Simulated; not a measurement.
**CH₂B (quartet): one geometry, many settings at distance B1–H3 = 1.204 Å**

Aim: run CH₂B (quartet) at one geometry under a spread of methods and options, and see what each costs and gives.

Computed with an electronic-structure code, Gaussian basis. Level: the settings change from run to run.

16 further runs of the same task are left out: 1 for a mislabelled method, 11 that didn't finish, 4 set aside as unsound or not needed.

## 1. What is computed

The geometry derives from a PBE0/def2-TZVP stationary point (not a proven minimum). One bond is set to the value named and the two fragments are kept rigid.

4 atoms, charge 0, spin multiplicity 4.

Atoms are counted from 1 here; the program's logs count them from 0.

Bond lengths: B1–C2 1.527 Å, B1–H3 1.203 Å, C2–H4 1.092 Å. Angles: C2–B1–H3 121.6°, B1–C2–H4 134.8°.

## 2. BCCD on ROHF/6-31G*

The input, in.yaml:

```yaml
crystal:
  periodic: [false, false, false]
  atoms:
    - {symbol: B, position_ang: [0.000000, -0.104832, 0.802428]}
    - {symbol: C, position_ang: [0.000000, -0.044574, -0.723222]}
    - {symbol: H, position_ang: [0.000000, 0.894880, 1.472485]}
    - {symbol: H, position_ang: [0.000000, 0.760676, -1.461216]}
basis:
  gaussian: {orbitals: "6-31G*", fitting: {mean_field: def2-universal-jkfit}}
magnetization: {spin_polarized: false, initial_magnetization: 3}
correlation: {method: bccd, electrons: outside_noble_gas}
scf: {omitted_lower_state_checks: [cluster_reference]}
```

Launch:

```bash
> dft run in.yaml --threads 1 --pin off --events-out ev --progress --plain --max-ram 2393MiB
```

The log of the run:

```text
Functional definition: HF
  name "HF"
  cite "Fock, Z. Phys. 61, 126 (1930) doi:10.1007/BF01340294"
  parent pbe
  exchange = exact_x
  correlation = 0
these checks for a lower state are left out or cut short: cluster_reference
186 factors; integrals over basis functions are off by at most 8.1e-2 eV
mean field evaluation 1: about -1727.6437 eV, gradient 1.2e1 eV
mean field evaluation 2: about -1728.9838 eV, gradient 4.3e0 eV
mean field evaluation 4: about -1729.1650 eV, gradient 4.9e-1 eV
mean field evaluation 8: about -1729.1682 eV, gradient 1.1e-6 eV
mean field -1729.16822005 eV, -63.5457600147 hartree, gradient 1.1e-6 eV, S^2 3.750000; 0 other end points of the search recorded, 0 dependent functions left out
2 core orbitals not correlated: weight in the atoms' cores, before any rotation towards them, 1.000 or more for the frozen orbitals, at most 0.000 for the correlated occupied ones
reference -1729.16822005 eV, -63.5457600147 hartree; 6, 3 occupied and 26, 29 virtual orbitals, 186 factors
second order -3.60213963 eV of doubles, -0.07353695 eV of singles
cycle   1  -4.22637726 eV  change   -5.5e-1 eV  update   5.4e-2
cycle   2  -4.41181961 eV  change   -1.9e-1 eV  update   2.2e-2
cycle   3  -4.42897314 eV  change   -1.7e-2 eV  update   9.5e-3
cycle   4  -4.42621355 eV  change    2.8e-3 eV  update   4.2e-3
cycle   5  -4.42583706 eV  change    3.8e-4 eV  update   1.9e-3
cycle   6  -4.42583912 eV  change   -2.1e-6 eV  update   7.1e-4
cycle   7  -4.42574808 eV  change    9.1e-5 eV  update   2.8e-4
cycle   8  -4.42574566 eV  change    2.4e-6 eV  update   1.0e-4
cycle   9  -4.42572451 eV  change    2.1e-5 eV  update   3.6e-5
cycle  10  -4.42573408 eV  change   -9.6e-6 eV  update   1.3e-5
cycle  11  -4.42573365 eV  change    4.3e-7 eV  update   5.0e-6
Total energy: -1733.59395370 eV, -63.7084027264 hartree
Checks for a lower state left out: cluster_reference
```

Wall time 0.36 s (1 thread of Arm Neoverse V2, shared host).

From the report: correlation -4.4257 eV; largest double amplitude 0.03.

## 3. CASCI(7,6)/STO-3G

The input, in.yaml:

```yaml
crystal:
  periodic: [false, false, false]
  atoms:
    - {symbol: B, position_ang: [0.000000, -0.104832, 0.802428]}
    - {symbol: C, position_ang: [0.000000, -0.044574, -0.723222]}
    - {symbol: H, position_ang: [0.000000, 0.894880, 1.472485]}
    - {symbol: H, position_ang: [0.000000, 0.760676, -1.461216]}
basis:
  gaussian: {orbitals: STO-3G}
magnetization: {spin_polarized: false, initial_magnetization: 3}
correlation: {active_space: {window: {electrons: 7, orbitals: 6}, fixed_orbitals: true}}
accuracy: high
scf: {lower_state_search: off}
```

Same command.

The log of the run:

```text
Functional definition: HF
  name "HF"
  cite "Fock, Z. Phys. 61, 126 (1930) doi:10.1007/BF01340294"
  parent pbe
  exchange = exact_x
  correlation = 0
these checks for a lower state are left out or cut short: stability, starts, cluster_reference, orbital_swaps, neighbouring_geometries, increment
188 factors; integrals over basis functions are off by at most 2.0e-8 eV
mean field evaluation 1: about -1705.5100 eV, gradient 1.0e1 eV
mean field evaluation 2: about -1705.5414 eV, gradient 1.0e1 eV
mean field evaluation 4: about -1707.1185 eV, gradient 8.2e-1 eV
mean field evaluation 8: about -1707.1317 eV, gradient 6.3e-3 eV
mean field -1707.13167129 eV, -62.7359317845 hartree, gradient 1.7e-8 eV, S^2 3.750000; 0 other end points of the search recorded, 0 dependent functions left out
reference -1707.13167129 eV, -62.7359317845 hartree; 8, 5 occupied and 4, 7 virtual orbitals, 188 factors
state -1707.24392112 eV, -62.7400568897 hartree
Total energy: -1707.24392112 eV, -62.7400568897 hartree
Checks for a lower state left out: stability, starts, cluster_reference, orbital_swaps, neighbouring_geometries, increment
```

Run time: 0.06 s. Hardware: 1 thread of Arm Neoverse V2, shared host.

From the report: 46 determinants; active occupations 2.00, 2.00, 1.00, 1.00, 1.00, 0.01.

## 4. MP2 on UHF/cc-pVDZ

The input, in.yaml:

```yaml
crystal:
  periodic: [false, false, false]
  atoms:
    - {symbol: B, position_ang: [0.000000, -0.104832, 0.802428]}
    - {symbol: C, position_ang: [0.000000, -0.044574, -0.723222]}
    - {symbol: H, position_ang: [0.000000, 0.894880, 1.472485]}
    - {symbol: H, position_ang: [0.000000, 0.760676, -1.461216]}
basis:
  gaussian: {orbitals: cc-pVDZ}
magnetization: {spin_polarized: true, initial_magnetization: 3}
correlation: {method: mp2, electrons: outside_noble_gas}
```

The command is unchanged.

The log of the run:

```text
Functional definition: HF
  name "HF"
  cite "Fock, Z. Phys. 61, 126 (1930) doi:10.1007/BF01340294"
  parent pbe
  exchange = exact_x
  correlation = 0
352 factors; integrals over basis functions are off by at most 1.0e-3 eV
mean field evaluation 1: about -1727.9693 eV, gradient 1.0e1 eV
mean field evaluation 2: about -1727.9705 eV, gradient 1.0e1 eV
mean field evaluation 4: about -1729.4339 eV, gradient 1.2e0 eV
mean field evaluation 8: about -1729.4684 eV, gradient 6.8e-2 eV
mean field -1729.46850585 eV, -63.5567953142 hartree, gradient 2.1e-6 eV, S^2 3.759938; 0 other end points of the search recorded, 0 dependent functions left out
2 core orbitals not correlated: weight in the atoms' cores, before any rotation towards them, 1.000 or more for the frozen orbitals, at most 0.000 for the correlated occupied ones
reference -1729.46850585 eV, -63.5567953142 hartree; 6, 3 occupied and 30, 33 virtual orbitals, 352 factors
second order -3.83752883 eV of doubles, -0.00000000 eV of singles
Total energy: -1733.30603468 eV, -63.6978218976 hartree
```

It took 0.15 s on 1 thread of Arm Neoverse V2, shared host.

From the report: ⟨S²⟩ of the determinant 3.760 (pure quartet: 3.75).

## 5. CCSD(T)/STO-3G

Changes to in.yaml since step 4:

```diff
@@ -8,4 +8,6 @@
 basis:
-  gaussian: {orbitals: cc-pVDZ}
-magnetization: {spin_polarized: true, initial_magnetization: 3}
-correlation: {method: mp2, electrons: outside_noble_gas}
+  gaussian: {orbitals: STO-3G}
+magnetization: {spin_polarized: false, initial_magnetization: 3}
+hamiltonian: {xc: {name: PBE0}}
+correlation: {method: ccsd_t, electrons: valence}
+output: {forces: true}
```

The command is unchanged.

The log of the run:

```text
Functional definition: PBE0
  name "PBE0"
  cite "Adamo & Barone, J. Chem. Phys. 110, 6158 (1999) doi:10.1063/1.478522"
  cite "Perdew, Burke & Ernzerhof, Phys. Rev. Lett. 77, 3865 (1996) doi:10.1103/PhysRevLett.77.3865"
  parent pbe
  parameter a = 0.25
  parameter kappa = 0.804
  parameter beta = 0.06672455060314922
  exchange = (1 - a)*pbe_x(kappa = kappa, mu = beta*pi^2/3) + a*exact_x
  correlation = pbe_c(beta = beta)
154 factors; integrals over basis functions are off by at most 6.8e-5 eV
mean field evaluation 1: about -1714.5527 eV, gradient 5.1e0 eV
mean field evaluation 2: about -1714.5293 eV, gradient 5.1e0 eV
mean field evaluation 4: about -1714.9411 eV, gradient 1.0e0 eV
mean field evaluation 8: about -1714.9483 eV, gradient 9.1e-3 eV
mean field -1714.94827733 eV, -63.0231867580 hartree, gradient 1.3e-6 eV, S^2 3.750000; 0 other end points of the search recorded, 0 dependent functions left out
mean field evaluation 16: about -1705.5962 eV, gradient 9.6e0 eV
2 core orbitals not correlated: weight in the atoms' cores, before any rotation towards them, 1.000 or more for the frozen orbitals, at most 0.000 for the correlated occupied ones
reference -1706.96559208 eV, -62.7298284860 hartree; 6, 3 occupied and 4, 7 virtual orbitals, 154 factors
second order -1.35313817 eV of doubles, -0.11455830 eV of singles
cycle   1  -1.83545629 eV  change   -3.7e-1 eV  update   4.9e-2
cycle   2  -2.04235373 eV  change   -2.1e-1 eV  update   2.1e-2
cycle   3  -2.05701168 eV  change   -1.5e-2 eV  update   5.6e-3
cycle   4  -2.05955750 eV  change   -2.5e-3 eV  update   1.9e-3
cycle   5  -2.05991440 eV  change   -3.6e-4 eV  update   6.8e-4
cycle   6  -2.05990702 eV  change    7.4e-6 eV  update   2.4e-4
cycle   7  -2.05998875 eV  change   -8.2e-5 eV  update   8.6e-5
cycle   8  -2.05997695 eV  change    1.2e-5 eV  update   3.3e-5
cycle   9  -2.05996422 eV  change    1.3e-5 eV  update   1.2e-5
cycle  10  -2.05996563 eV  change   -1.4e-6 eV  update   3.7e-6
cycle  11  -2.05996614 eV  change   -5.1e-7 eV  update   1.3e-6
perturbative correction -0.02561567 eV, -0.0009413584 hartree
the calculation of the forces begins
Total energy: -1709.05117388 eV, -62.8064722037 hartree
Atom 0 at     0.000000    -0.104832     0.802428 Å, force     0.000000     0.232540     0.913282 eV/Å
Atom 1 at     0.000000    -0.044574    -0.723222 Å, force     0.000000    -1.090345    -0.108412 eV/Å
Atom 2 at     0.000000     0.894880     1.472485 Å, force     0.000000    -0.155885    -0.241688 eV/Å
Atom 3 at     0.000000     0.760676    -1.461216 Å, force     0.000000     1.013689    -0.563183 eV/Å
Dipole moment:     0.000000     0.027022    -0.132792 e Å
```

Run time: 0.69 s. Hardware: 1 thread of Arm Neoverse V2, shared host.

From the report: correlation -2.0856 eV; T1 0.019; largest double amplitude 0.04. The orbitals are Kohn-Sham ones, so correlation energy and T1 don't compare with those on Hartree-Fock orbitals.

## 6. CASSCF(5,4)/cc-pVDZ

Changes to in.yaml since step 5:

```diff
@@ -8,6 +8,6 @@
 basis:
-  gaussian: {orbitals: STO-3G}
+  gaussian: {orbitals: cc-pVDZ}
 magnetization: {spin_polarized: false, initial_magnetization: 3}
-hamiltonian: {xc: {name: PBE0}}
-correlation: {method: ccsd_t, electrons: valence}
+correlation: {active_space: {window: {electrons: 5, orbitals: 4}, states: [{multiplicity: 4, weights: [0.5, 1]}]}}
+accuracy: high
 output: {forces: true}
```

Same command.

The log of the run:

```text
Functional definition: HF
  name "HF"
  cite "Fock, Z. Phys. 61, 126 (1930) doi:10.1007/BF01340294"
  parent pbe
  exchange = exact_x
  correlation = 0
808 factors; integrals over basis functions are off by at most 2.7e-9 eV
mean field evaluation 1: about -1727.8033 eV, gradient 1.2e1 eV
mean field evaluation 2: about -1727.8043 eV, gradient 1.2e1 eV
mean field evaluation 4: about -1729.3306 eV, gradient 9.4e-1 eV
mean field evaluation 8: about -1729.3479 eV, gradient 8.9e-4 eV
mean field -1729.34786898 eV, -63.5523619908 hartree, gradient 1.5e-8 eV, S^2 3.750000; 0 other end points of the search recorded, 0 dependent functions left out
reference -1729.34786898 eV, -63.5523619908 hartree; 8, 5 occupied and 30, 33 virtual orbitals, 808 factors
state -1729.20556895 eV, -63.5471325612 hartree
state -1723.56873438 eV, -63.3399827118 hartree
the calculation of the forces begins
Total energy: -1725.44767924 eV, -63.4090326616 hartree
Atom 0 at     0.000000    -0.104832     0.802428 Å, force     0.000000    -0.491946     0.751344 eV/Å
Atom 1 at     0.000000    -0.044574    -0.723222 Å, force    -0.000000    -0.808332    -0.617710 eV/Å
Atom 2 at     0.000000     0.894880     1.472485 Å, force     0.000000     0.519058    -0.257001 eV/Å
Atom 3 at     0.000000     0.760676    -1.461216 Å, force     0.000000     0.781220     0.123367 eV/Å
Dipole moment:     0.000000     0.256931    -0.131624 e Å
```

Wall time 0.57 s (1 thread of Arm Neoverse V2, shared host).

From the report: 4 determinants; active occupations (of the averaged states) 1.67, 1.33, 1.00, 1.00.

[end of part 1 of 2]
